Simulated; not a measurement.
# CHMg (doublet): one geometry, many settings at distance Mg2–H3 = 1.553 Å, part 2 of 2

Gaussian basis; the settings change from run to run. Earlier steps stand in the parts before.

## 6. CCSDTQ on UHF/STO-3G

File in.yaml:

```yaml
crystal:
  periodic: [false, false, false]
  atoms:
    - {symbol: C, position_ang: [0.000000, 0.000000, 1.915614]}
    - {symbol: Mg, position_ang: [0.000000, 0.000000, -0.181307]}
    - {symbol: H, position_ang: [0.000000, 0.000000, -1.734307]}
basis:
  gaussian: {orbitals: STO-3G}
magnetization: {spin_polarized: true, initial_magnetization: 1}
correlation: {method: ccsdtq, electrons: outside_noble_gas}
scf: {lower_state_search: off}
```

Run with:

```
dft run in.yaml --threads 1 --pin off --events-out ev --progress --plain --max-ram 2393MiB
```

Log:

```text
Functional definition: HF
  name "HF"
  cite "Fock, Z. Phys. 61, 126 (1930) doi:10.1007/BF01340294"
  parent pbe
  exchange = exact_x
  correlation = 0
these checks for a lower state are left out or cut short: stability, starts, cluster_reference, orbital_swaps, neighbouring_geometries, increment
237 factors; integrals over basis functions are off by at most 5.2e-8 eV
mean field evaluation 1: about -6389.8556 eV, gradient 8.8e0 eV
mean field evaluation 2: about -6389.8855 eV, gradient 8.9e0 eV
mean field evaluation 4: about -6390.8128 eV, gradient 4.0e-1 eV
mean field evaluation 8: about -6390.8179 eV, gradient 7.5e-3 eV
mean field -6390.81794093 eV, -234.8582274771 hartree, gradient 2.4e-6 eV, S^2 0.760903; 0 other end points of the search recorded, 0 dependent functions left out
6 core orbitals not correlated: weight in the atoms' cores, before any rotation towards them, 0.999 or more for the frozen orbitals, at most 0.000 for the correlated occupied ones
reference -6390.81794093 eV, -234.8582274771 hartree; 4, 3 occupied and 5, 6 virtual orbitals, 237 factors
second order -0.95314654 eV of doubles, -0.00000000 eV of singles
cycle   1  -1.28567128 eV  change   -3.3e-1 eV  update   6.4e-2
cycle   2  -1.56979390 eV  change   -2.8e-1 eV  update   3.3e-2
cycle   3  -1.59902184 eV  change   -2.9e-2 eV  update   1.2e-2
cycle   4  -1.61034268 eV  change   -1.1e-2 eV  update   7.3e-3
cycle   5  -1.61506428 eV  change   -4.7e-3 eV  update   4.2e-3
cycle   6  -1.61754601 eV  change   -2.5e-3 eV  update   3.0e-3
cycle   7  -1.61652867 eV  change    1.0e-3 eV  update   1.7e-3
cycle   8  -1.61713310 eV  change   -6.0e-4 eV  update   1.4e-3
cycle   9  -1.61750660 eV  change   -3.7e-4 eV  update   6.3e-4
cycle  10  -1.61728703 eV  change    2.2e-4 eV  update   2.1e-4
cycle  11  -1.61726939 eV  change    1.8e-5 eV  update   2.5e-4
cycle  12  -1.61721727 eV  change    5.2e-5 eV  update   1.7e-4
cycle  13  -1.61724348 eV  change   -2.6e-5 eV  update   4.8e-5
cycle  14  -1.61727851 eV  change   -3.5e-5 eV  update   3.1e-5
cycle  15  -1.61727945 eV  change   -9.5e-7 eV  update   1.2e-5
cycle  16  -1.61727602 eV  change    3.4e-6 eV  update   8.0e-6
cycle  17  -1.61727291 eV  change    3.1e-6 eV  update   4.4e-6
cycle  18  -1.61727236 eV  change    5.5e-7 eV  update   1.6e-6
cycle  19  -1.61727278 eV  change   -4.3e-7 eV  update   9.8e-7
cycle  20  -1.61727331 eV  change   -5.2e-7 eV  update   5.2e-7
Total energy: -6392.43521423 eV, -234.9176611748 hartree
Checks for a lower state left out: stability, starts, cluster_reference, orbital_swaps, neighbouring_geometries, increment
```

It took 7 s on 1 thread of Arm Neoverse V1, shared host.

From the report: ⟨S²⟩ of the determinant 0.761 (pure doublet: 0.75); correlation -1.6173 eV; T1 0.016; largest double amplitude 0.11.

## 7. BCCD(T)/6-31G

File in.yaml:

```yaml
crystal:
  periodic: [false, false, false]
  atoms:
    - {symbol: C, position_ang: [0.000000, 0.000000, 1.915614]}
    - {symbol: Mg, position_ang: [0.000000, 0.000000, -0.181307]}
    - {symbol: H, position_ang: [0.000000, 0.000000, -1.734307]}
basis:
  gaussian: {orbitals: 6-31G}
magnetization: {spin_polarized: false, initial_magnetization: 1}
hamiltonian: {xc: {name: PBE}}
correlation: {method: bccd_t, electrons: outside_noble_gas}
accuracy: high
```

The command is unchanged.

Log:

```text
Functional definition: PBE
  name "PBE"
  cite "Perdew, Burke & Ernzerhof, Phys. Rev. Lett. 77, 3865 (1996) doi:10.1103/PhysRevLett.77.3865"
  parent pbe
  parameter kappa = 0.804
  parameter beta = 0.06672455060314922
  exchange = pbe_x(kappa = kappa, mu = beta*pi^2/3)
  correlation = pbe_c(beta = beta)
528 factors; integrals over basis functions are off by at most 3.1e-9 eV
mean field evaluation 1: about -6482.5393 eV, gradient 2.1e1 eV
mean field evaluation 2: about -6482.5353 eV, gradient 2.1e1 eV
mean field evaluation 4: about -6481.5063 eV, gradient 1.6e1 eV
mean field evaluation 8: about -6484.5932 eV, gradient 1.1e0 eV
mean field evaluation 16: about -6484.6175 eV, gradient 2.1e-8 eV
mean field evaluation 32: about -6484.6175 eV, gradient 2.6e-8 eV
mean field evaluation 64: about -6484.2607 eV, gradient 9.5e-1 eV
mean field evaluation 96: about -6483.0694 eV, gradient 4.2e-1 eV
mean field evaluation 128: about -6478.3257 eV, gradient 1.3e1 eV
mean field evaluation 160: about -6483.9106 eV, gradient 1.5e-1 eV
mean field -6484.61747770 eV, -238.3052968738 hartree, gradient 3.1e-8 eV, S^2 0.750000; 12 other end points of the search recorded, 0 dependent functions left out
unrestricted determinant -6471.78456365 eV, -237.8336959809 hartree, S^2 1.6595
6 core orbitals not correlated: weight in the atoms' cores, before any rotation towards them, 1.000 or more for the frozen orbitals, at most 0.000 for the correlated occupied ones
reference -6470.64340338 eV, -237.7917591145 hartree; 4, 3 occupied and 14, 15 virtual orbitals, 528 factors
second order -1.84644310 eV of doubles, -0.20697600 eV of singles
cycle   1  -2.37742180 eV  change   -3.3e-1 eV  update   6.5e-2
cycle   2  -2.53851272 eV  change   -1.6e-1 eV  update   2.9e-2
cycle   3  -2.62030173 eV  change   -8.2e-2 eV  update   1.6e-2
cycle   4  -2.62882596 eV  change   -8.5e-3 eV  update   8.6e-3
cycle   5  -2.63260396 eV  change   -3.8e-3 eV  update   5.9e-3
cycle   6  -2.63688431 eV  change   -4.3e-3 eV  update   4.0e-3
cycle   7  -2.63753477 eV  change   -6.5e-4 eV  update   2.0e-3
cycle   8  -2.63806353 eV  change   -5.3e-4 eV  update   1.1e-3
cycle   9  -2.63844235 eV  change   -3.8e-4 eV  update   5.9e-4
cycle  10  -2.63839597 eV  change    4.6e-5 eV  update   2.5e-4
cycle  11  -2.63844670 eV  change   -5.1e-5 eV  update   1.1e-4
cycle  12  -2.63844545 eV  change    1.3e-6 eV  update   6.4e-5
cycle  13  -2.63846060 eV  change   -1.5e-5 eV  update   3.7e-5
cycle  14  -2.63844599 eV  change    1.5e-5 eV  update   1.9e-5
cycle  15  -2.63843211 eV  change    1.4e-5 eV  update   1.0e-5
cycle  16  -2.63842659 eV  change    5.5e-6 eV  update   4.4e-6
cycle  17  -2.63842708 eV  change   -4.9e-7 eV  update   2.2e-6
cycle  18  -2.63842785 eV  change   -7.7e-7 eV  update   1.2e-6
cycle  19  -2.63842802 eV  change   -1.7e-7 eV  update   7.2e-7
cycle  20  -2.63842783 eV  change    2.0e-7 eV  update   5.2e-7
cycle  21  -2.63842734 eV  change    4.9e-7 eV  update   3.8e-7
cycle  22  -2.63842702 eV  change    3.2e-7 eV  update   2.3e-7
cycle  23  -2.63842690 eV  change    1.2e-7 eV  update   1.2e-7
cycle  24  -2.63842689 eV  change    1.3e-8 eV  update   6.6e-8
cycle  25  -2.63842687 eV  change    1.1e-8 eV  update   3.6e-8
cycle  26  -2.63842683 eV  change    4.3e-8 eV  update   2.7e-8
cycle  27  -2.63842676 eV  change    6.9e-8 eV  update   6.5e-8
cycle  28  -2.63842672 eV  change    4.4e-8 eV  update   3.4e-8
cycle  29  -2.63842673 eV  change   -1.6e-8 eV  update   1.1e-8
cycle  30  -2.63842674 eV  change   -6.8e-9 eV  update   5.6e-9
cycle  31  -2.63842674 eV  change   5.1e-10 eV  update   3.7e-9
cycle  32  -2.63842674 eV  change    3.5e-9 eV  update   2.2e-9
cycle  33  -2.63842674 eV  change    2.3e-9 eV  update   1.1e-9
cycle  34  -2.63842674 eV  change   3.9e-10 eV  update  5.4e-10
perturbative correction -0.05708020 eV, -0.0020976587 hartree
Total energy: -6473.33891031 eV, -237.8908171672 hartree
```

Run time: 12 s. Hardware: 1 thread of Arm Neoverse V1, shared host.

From the report: correlation -2.6955 eV; largest double amplitude 0.08.

## 8. The runs in one table

Where basis and cores are those of an earlier FCI/6-31G run (-6473.4553 eV), and the records show the same count of frozen orbitals and kind of state, the miss against it is given; a blank cell means that this couldn't be shown. † marks a result that the program doubts.

```tsv
level	correlated	functions	energy (eV)	from FCI (meV)	time
BCCD(T) on ROHF/6-31G	valence	24	-6473.5019		1.5 s
NEVPT2(17,9)/6-31G †	all	24	-6472.0857		0.99 s
NEVPT2(1,2)/def2-mTZVP †	all	36	-6476.9863		0.96 s
CCSDT(Q) on ROHF/6-31G	valence	24	-6473.5320		10 s
CCSDTQ on UHF/STO-3G	outside noble gas	15	-6392.4352		7 s
BCCD(T)/6-31G (on PBE orbitals)	outside noble gas	24	-6473.3389	116.4	12 s
```

## 9. Results

This closing draws on all 2 parts.

| quantity | value |
| --- | --- |
| runs | 6 |
| quickest | NEVPT2(1,2)/def2-mTZVP †, 0.96 s |
| slowest | BCCD(T)/6-31G (on PBE orbitals), 12 s |

Total energies in different bases, with other cores or another treatment of relativity can't be set against each other. BCCD(T)/6-31G (on PBE orbitals) took 12 times as long as NEVPT2(1,2)/def2-mTZVP †; the jobs differ in more than the method. Cores frozen from Kohn-Sham orbitals shift the total energy.
